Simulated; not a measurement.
Screening note. Bulk modulus and its pressure derivative give the pressure that a small compression needs; a soft, simple solid makes a sensitive pressure gauge, a stiff one a good anvil or seat.

The reference row is MgO. Hydrostatic compression by 5 % of the volume (V₀/V = 1.0526), no change of phase.

Levels of theory: B₀, B₀′: LDA, Birch–Murnaghan fit of energy against volume; volume per atom: LDA, relaxed cell.

Runs started from generated or typed cells of the structure named: MgO; GaP. No claim is made that these are known or stable phases: Pb2TeS (R-3m, hR4). Spin–orbit coupling is left out unless named.

Definitions used: linear estimate = B₀ × compression; P = (B₀/B₀′)[(V₀/V)^B₀′ − 1]; modulus under load = B₀ + B₀′P; relative pressure = P/P_ref.

| crystal | B₀ (GPa) | B₀′ | V (Å³/atom) | measured B₀ (GPa) | linear estimate (GPa) | Murnaghan pressure (GPa) | modulus there (GPa) | pressure (relative) |
|---|---|---|---|---|---|---|---|---|
| MgO (rock salt), reference | 172 | 4.2 | 8.99 | 170 | 8.6 | 9.838 | 213 | 1.00 |
| Pb2TeS (R-3m, hR4) | 55.9 | 4.4 | 28.46 | – | 2.8 | 3.215 | 70.0 | 0.33 |
| GaP (zinc blende) | 89.9 | 4.4 | 19.59 | 89.6 | 4.5 | 5.170 | 113 | 0.53 |
| RuS2 (Pa-3) | 208 | 4.8 | 14.24 | – | 10 | 6.650 | 240 | 0.68 |

### Question
A slip was made in one value of «Murnaghan pressure (GPa)» and carried on. Locate it and redo the row.

### Answer
The row of RuS2 shows 6.650. From its own inputs, P = (208/4.8) × (1.0526^4.8 − 1) = 12.09 GPa. Carried on: modulus there: 208 + 4.8 × 12.09 = 266 GPa; relative pressure: 12.09/9.838 = 1.23. The other rows agree with the rules.

With the correction: By relative pressure (highest first): RuS2 (1.23 ± 0.12), MgO (1.00 ± 0.10), GaP (0.53 ± 0.053), Pb2TeS (R-3m, hR4) (0.33 ± 0.033). The ± follows from allowances picked for this note (B₀ 10 %, B₀′ 0.4), carried to first order and added in quadrature, each row's own inputs moving alone; ≈ joins neighbours closer than their two ± added in quadrature.

B₀, computed minus measured: MgO +1 %, GaP +0 %.

B₀′ is the least certain number of such a fit, often by half a unit. Where several phases of a formula are at hand, those over 0.1 eV/atom above the lowest were not drawn (by r²SCAN where it compared them, else by the largest value; a layered or molecular lowest phase counts only with a dispersion term); other phases could lie lower still. Rows were sampled with a lean to familiar crystals, related or not, whatever their agreement with measurement; tables with many equal figures were not kept. Limits of the draw: no layered crystals, B₀′ of 2 to 8; no unfamiliar magnets, and cubic perovskites only if shown or known to be stable. As a rule kept out of such tables: 4f compounds, open-shell compounds run without a Hubbard term, cells found unstable in the tests at hand, cells close to a higher symmetry, and runs set to a pressure or over 12 % in volume from the crystal's fullest run. A dash marks a value that is not given here.

A measured value of the kinds listed is shown where the reference table holds a checked lead value of that kind for the structure, not marked there as doubtful, approximate or recalled, whatever its agreement with ours; values from the Materials Project, the COD, web pages and sources after 2024 are not used, and direct gaps only where our runs find the gap direct. Measured values: MgO B₀ (static lattice; 0 K value with the zero-point phonon effect removed), GaP B₀ (static lattice; 0 K value with the zero-point phonon effect removed), as given in Mejia-Rodriguez et al. 2018, arXiv:1807.09216.
